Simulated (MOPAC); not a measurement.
# C2H5Cl (SMILES CCCl): PM6

Aim: the adiabatic ionisation energy of C2H5Cl at PM6, from 2 runs. 

The calculation is run with MOPAC 23.2.5.

6 further runs of the same task are left out: 6 set aside as unsound or not needed.

**Measured values to compare with.**

From NIST CCCBDB, for the gas: dipole moment 2.05 D.

Active Thermochemical Tables quotes, for the gas at 298.15 K: heat of formation -26.6 kcal/mol.

How close the calculation comes is told below.

### 1 The system as given

C2H5Cl: 8 atoms, total charge 0, spin state singlet. As SMILES, `CCCl`. All atoms were displaced at random from a relaxed shape. The run starts from this shape.

Bond lengths: C1–C2 1.505 Å, C2–Cl3 1.762 Å, C1–H4 1.105 Å, C1–H5 1.098 Å, C1–H6 1.085 Å, C2–H7 1.088 Å, C2–H8 1.097 Å. Some angles: C1–C2–Cl3 110.3°, C1–C2–H7 111.6°, C1–C2–H8 110.8°, Cl3–C2–H7 108.0°, Cl3–C2–H8 105.7°, C2–C1–H4 110.2°, C2–C1–H5 111.5°, C2–C1–H6 112.4°, H7–C2–H8 110.2°, H4–C1–H5 108.2°.

### 2 A structure relaxation at PM6

run.mop

```
PM6 DISP GNORM=0.05 CHARGE=0 CYCLES=300 PRECISE BONDS AUX(PRECISION=9) THREADS=1
C2H5Cl

C     -0.430705 1     0.578713 1    -0.303574 1
C      0.287479 1    -0.632152 1     0.229474 1
Cl     1.838738 1    -0.166405 1     0.923215 1
H     -1.415725 1     0.288345 1    -0.712092 1
H      0.142237 1     1.066444 1    -1.103662 1
H     -0.632080 1     1.313304 1     0.469651 1
H      0.475564 1    -1.362491 1    -0.554368 1
H     -0.278530 1    -1.092377 1     1.048534 1
```

Launch:

```console
mopac run.mop
```

run.out:

```text
MOPAC v23.2.5
PM6 CALCULATION RESULTS
[...]
 *  GNORM      - EXIT WHEN GRADIENT NORM DROPS BELOW 0.050
[...]
           Empirical Formula: C2 H5 Cl  =     8 atoms
      MOLECULAR POINT GROUP   :   Cs
[...]
 CYCLE:     1 TIME:   0.004 TIME LEFT:  2.00D  GRAD.:    33.951 HEAT: -23.00593
[...]
 CYCLE:    19 TIME:   0.004 TIME LEFT:  2.00D  GRAD.:     0.045 HEAT: -23.86948
[...]
     SCF FIELD WAS ACHIEVED
[...]
                              SUM =        -23.86948 KCAL/MOL = FINAL HEAT OF FORMATION
          TOTAL ENERGY            =       -567.95730 EV
          ELECTRONIC ENERGY       =      -1585.62753 EV
          CORE-CORE REPULSION     =       1017.67023 EV
          COSMO AREA              =         96.35 SQUARE ANGSTROMS
          COSMO VOLUME            =         80.59 CUBIC ANGSTROMS
          GRADIENT NORM           =          0.04523          =       0.01599 PER ATOM
          IONIZATION POTENTIAL    =         10.606503 EV
          HOMO LUMO ENERGIES (EV) =        -10.607  0.901
          NO. OF FILLED LEVELS    =         10
          MOLECULAR WEIGHT        =         64.5145         POINT GROUP:  Cs
[...]
                             CARTESIAN COORDINATES
   1    C       -0.437779095     0.577010346    -0.306036958
   2    C        0.265237781    -0.646514878     0.233056014
   3   Cl        1.854706863    -0.153340103     0.923491851
   4    H       -1.411962677     0.318887947    -0.742001018
   5    H        0.152600210     1.075602960    -1.088122384
   6    H       -0.615352817     1.325200513     0.479686690
   7    H        0.474548607    -1.394102413    -0.554509937
   8    H       -0.301877623    -1.134390594     1.047504612
           Empirical Formula: C2 H5 Cl  =     8 atoms
      MOLECULAR POINT GROUP   :   Cs
[...]
              NET ATOMIC CHARGES AND DIPOLE CONTRIBUTIONS
  ATOM NO.   TYPE          CHARGE      No. of ELECS.   s-Pop       p-Pop       d-Pop
    1          C          -0.483205        4.4832     1.08362     3.39959
    2          C          -0.117933        4.1179     1.11108     3.00685
    3         Cl          -0.192444        7.1924     1.99118     5.19487     0.00639
    4          H           0.160130        0.8399     0.83987
    5          H           0.169086        0.8309     0.83091
    6          H           0.168935        0.8311     0.83106
    7          H           0.147714        0.8523     0.85229
    8          H           0.147717        0.8523     0.85228
 DIPOLE           X         Y         Z       TOTAL
 POINT-CHG.    -2.187    -0.431    -0.991     2.440
 HYBRID         0.136     0.093     0.051     0.172
 SUM           -2.051    -0.338    -0.940     2.282
[...]
 * JOB ENDED NORMALLY *
[...]
```

Run time: 0.08 s. Hardware: 1 thread of Arm Neoverse V2, shared host.

Steps, from the record of the run:

```tsv
step	energy from the first frame kept (eV)	largest force (eV/Å)
0	0.0000	1.0011
1	-0.0235	0.4386
2	-0.0302	0.2713
3	-0.0322	0.3876
4	-0.0341	0.2948
5	-0.0358	0.1532
6	-0.0360	0.1605
7	-0.0366	0.0685
8	-0.0368	0.0475
9	-0.0370	0.0369
10	-0.0372	0.0360
11	-0.0373	0.0222
12	-0.0374	0.0168
13	-0.0374	0.0077
14	-0.0374	0.0064
15	-0.0374	0.0048
16	-0.0374	0.0031
17	-0.0374	0.0020
18	-0.0374	0.0011
```

After the run. Bond lengths: C1–C2 1.511 Å, C2–Cl3 1.802 Å, C1–H4 1.098 Å, C1–H5 1.099 Å, C1–H6 1.099 Å, C2–H7 1.106 Å, C2–H8 1.106 Å. Some angles: C1–C2–Cl3 109.0°, C1–C2–H7 112.4°, C1–C2–H8 112.4°, Cl3–C2–H7 106.9°, Cl3–C2–H8 106.9°, C2–C1–H4 111.4°, C2–C1–H5 111.8°, C2–C1–H6 111.8°, H7–C2–H8 108.9°, H4–C1–H5 107.5°.

### 3 The doublet cation: a structure relaxation at PM6

run.mop

```
PM6 DOUBLET UHF GNORM=0.05 CYCLES=300 CHARGE=1 DISP AUX(PRECISION=6) T=10M THREADS=1
C2H5Cl

C     -0.437779 1     0.577010 1    -0.306037 1
C      0.265238 1    -0.646515 1     0.233056 1
Cl     1.854707 1    -0.153340 1     0.923492 1
H     -1.411963 1     0.318888 1    -0.742001 1
H      0.152600 1     1.075603 1    -1.088122 1
H     -0.615353 1     1.325201 1     0.479687 1
H      0.474549 1    -1.394102 1    -0.554510 1
H     -0.301878 1    -1.134391 1     1.047505 1
```

Launch:

```console
mopac run.mop
```

run.out, shortened:

```text
MOPAC v23.2.5
PM6 CALCULATION RESULTS
[...]
 *  GNORM      - EXIT WHEN GRADIENT NORM DROPS BELOW 0.050
[...]
           Empirical Formula: C2 H5 Cl  =     8 atoms
      MOLECULAR POINT GROUP   :   Cs
[...]
 CYCLE:     1 TIME:   0.012 TIME LEFT: 10.00M  GRAD.:    51.183 HEAT:  216.1970
[...]
 CYCLE:    20 TIME:   0.004 TIME LEFT: 10.00M  GRAD.:     0.037 HEAT:  213.3278
[...]
     SCF FIELD WAS ACHIEVED
[...]
                              SUM =        213.32781 KCAL/MOL = FINAL HEAT OF FORMATION
          TOTAL ENERGY            =       -557.67145 EV
          ELECTRONIC ENERGY       =      -1582.51773 EV
          CORE-CORE REPULSION     =       1024.84628 EV
          COSMO AREA              =         95.67 SQUARE ANGSTROMS
          COSMO VOLUME            =         79.46 CUBIC ANGSTROMS
          GRADIENT NORM           =          0.03716          =       0.01314 PER ATOM
          IONIZATION POTENTIAL    =         17.028666 EV
          ALPHA SOMO LUMO (EV)    =        -17.416 -5.751
          BETA  SOMO LUMO (EV)    =        -17.029 -9.815
          NO. OF ALPHA ELECTRONS  =         10
          NO. OF BETA  ELECTRONS  =          9
          MOLECULAR WEIGHT        =         64.5145         POINT GROUP:  Cs
[...]
                             CARTESIAN COORDINATES
[...]
              NET ATOMIC CHARGES AND DIPOLE CONTRIBUTIONS
  ATOM NO.   TYPE          CHARGE      No. of ELECS.   s-Pop       p-Pop       d-Pop
    1          C          -0.471715        4.4717     1.08231     3.38940
    2          C          -0.347378        4.3474     1.13286     3.21452
    3         Cl           0.638729        6.3613     1.98546     4.36650     0.00931
    4          H           0.211857        0.7881     0.78814
    5          H           0.202545        0.7975     0.79746
    6          H           0.202355        0.7976     0.79764
    7          H           0.281831        0.7182     0.71817
    8          H           0.281775        0.7182     0.71823
 DIPOLE           X         Y         Z       TOTAL
 POINT-CHG.    -0.356    -1.336     0.036     1.383
 HYBRID         0.145    -0.132     0.092     0.217
 SUM           -0.211    -1.468     0.128     1.488
[...]
                    (S**2)  =    0.752965
[...]
 * JOB ENDED NORMALLY *
[...]
```

Run time: 0.08 s. Hardware: 1 thread of Arm Neoverse V2, shared host.

The path in brief:

```tsv
step	energy from the first frame kept (eV)	largest force (eV/Å)
0	0.0000	1.6025
1	-0.0568	1.0186
2	-0.0847	0.6489
3	-0.0908	0.7994
4	-0.1062	0.6662
5	-0.1119	0.4361
6	-0.1179	0.2208
7	-0.1203	0.1697
8	-0.1219	0.1325
9	-0.1230	0.0674
10	-0.1236	0.0519
11	-0.1240	0.0407
12	-0.1243	0.0352
13	-0.1244	0.0159
14	-0.1244	0.0100
15	-0.1244	0.0060
16	-0.1244	0.0041
17	-0.1244	0.0022
18	-0.1244	0.0012
19	-0.1244	0.0009
```

After the run. Bond lengths: C1–C2 1.498 Å, C2–Cl3 1.689 Å, C1–H4 1.109 Å, C1–H5 1.106 Å, C1–H6 1.106 Å, C2–H7 1.150 Å, C2–H8 1.150 Å. Some angles: C1–C2–Cl3 114.4°, C1–C2–H7 112.3°, C1–C2–H8 112.3°, Cl3–C2–H7 110.8°, Cl3–C2–H8 110.8°, C2–C1–H4 112.0°, C2–C1–H5 113.4°, C2–C1–H6 113.4°, H7–C2–H8 94.5°, H4–C1–H5 105.5°.

### 4 Outcome

At PM6:

```
                                                               quantity           value
                                    run 1, PM6: total energy at the end    -20.87205 Eh
                                              run 1, PM6: dipole moment          2.28 D
                                                run 1, PM6: HOMO energy       -10.61 eV
                                                run 1, PM6: LUMO energy         0.90 eV
                                              run 1, PM6: HOMO–LUMO gap        11.51 eV
                                          run 1, PM6: heat of formation  -23.9 kcal/mol
                                doublet cation: total energy at the end    -20.49405 Eh
                             doublet cation: HOMO energy (over α and β)       -17.03 eV
                             doublet cation: LUMO energy (over α and β)        -9.81 eV
                                      doublet cation: heat of formation  213.3 kcal/mol
                                                   doublet cation: ⟨S²⟩           0.753
adiabatic ionisation energy (to the doublet cation, no zero-point term)       10.286 eV
```

The adiabatic ionisation energy (to the doublet cation, no zero-point term) is 10.29 eV (237 kcal/mol). The optimisation (run 1, PM6) took 18 steps and changed the energy by -0.037 eV. The measured dipole moment is 2.05 D (NIST CCCBDB); the computed value is 0.23 D (11 %) too high. The measured heat of formation at 298 K is -26.6 kcal/mol (Active Thermochemical Tables); the method is off by +2.7 kcal/mol. The optimisation (doublet cation) took 19 steps and changed the energy by -0.124 eV.
